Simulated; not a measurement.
BeO, first-principles data

BeO:
```
BeO
1.0
    2.69278     0.00000     0.00000
   -1.34639     2.33202     0.00000
    0.00000     0.00000     4.37264
Be O
2 2
Direct
  0.33333   0.66667   0.99990
  0.66667   0.33333   0.49990
  0.33333   0.66667   0.37760
  0.66667   0.33333   0.87760
```

Space group P6_3mc (No. 186), wurtzite; conventional cell a = b = 2.693 Å, c = 4.373 Å, α = β = 90.00°, γ = 120.00°.

Method: the unnamed program at the PBEsol level (PAW). Structure relaxed to zero pressure with the same functional. Other levels are named where they apply.

### Cell and energy

```yaml
volume_per_atom: 6.86 Å³
density: 3.03 g/cm³
Formation energy from the elements (no fitted shifts): -2.78 eV/atom
```

### Electronic structure

```yaml
band_gap: 7.51 eV (direct)
valence_band_maximum: at Γ
conduction_band_minimum: at Γ
electron_effective_mass: 0.54, 0.61, 0.61 mₑ (principal values)
hole_effective_mass: 0.38, 3.4, 3.4 mₑ (principal values)
HSE06 gap on the PBEsol cell: 9.55 eV
```

### Mechanics

```yaml
Bulk modulus (Birch–Murnaghan fit): 2180 kbar
Pressure derivative B′: 3.7
Elastic constants (relaxed ions, GPa): C11 = 437, C12 = 125, C13 = 89.7, C33 = 475, C44 = 138
mechanical_stability: stable (all eigenvalues of C positive)
hill_bulk_and_shear_moduli: 218 and 155 GPa
Young's modulus: 375 GPa
Poisson's ratio: 0.21
debye_temperature_from_the_elastic_constants: 1240 K
Piezoelectric stress constants (proper, relaxed ions, C/m²): e15 = e24 = -0.09, e31 = e32 = -0.23, e33 = 0.38
```

### Dielectric response

```yaml
Electronic dielectric constant ε∞ (DFPT): 3.11 (xx = yy), 3.17 (zz)
Static dielectric constant ε0 (ions relaxed, cell fixed): 6.82 (xx = yy), 7.63 (zz)
Born charges (a third of the trace): Be +1.81, O -1.81 e
Largest static χ(2) component: 0.81 pm/V
```

### Phonons

```yaml
Highest zone-centre frequency (without LO–TO term): 26.13 THz
zone_centre_stability: no imaginary mode at Γ
dynamical_stability_on_the_path: stable (no imaginary branch)
zero_point_energy: 114.8 meV/atom
Vibrational entropy at 300 K: 7.2 J/(K·mol of atoms)
```

Measured values beside these (the calculation is for a static lattice, so differences also hold thermal and zero-point effects unless the basis says static lattice):

```tsv
quantity	measured	PBEsol	basis and source
gap (eV)	11.29	7.51; HSE06 9.55	Γ/Γ; static lattice; as given in Anna Miglio, Véronique Brousseau-Couture, Emile Godbout et al., npj Computational Materials (2020), arXiv:2011.12765
ε∞	2.95	3.13	temperature not stated; as given in Jiangang He, Cesare Franchini, Journal of Physics Condensed Matter (2017), arXiv:1706.08159
K_Hill (GPa)	224	218	temperature not stated; as given in Cormac Toher, Corey Oses, Jose J. Plata et al., Physical Review Materials (2017), arXiv:1611.05714
C11 (GPa)	461	437	temperature not stated; as given in arXiv:1811.08464
C12 (GPa)	126	125	temperature not stated; as given in arXiv:1811.08464
C13 (GPa)	88.5	89.7	temperature not stated; as given in arXiv:1811.08464
C33 (GPa)	492	475	temperature not stated; as given in arXiv:1811.08464
C44 (GPa)	148	138	temperature not stated; as given in arXiv:1811.08464
```

Symmetry was held in the PBEsol relaxation. Signs of piezoelectric constants follow the polarity of the cell as given. The references are the lowest solids computed at this level, not always the standard phases (solids in place of the gases).

Potentials: the earlier of the program's two PAW sets. The files were generated under PBE; for other functionals the program regenerates the frozen cores, and for LDA and PBEsol the local potential too.
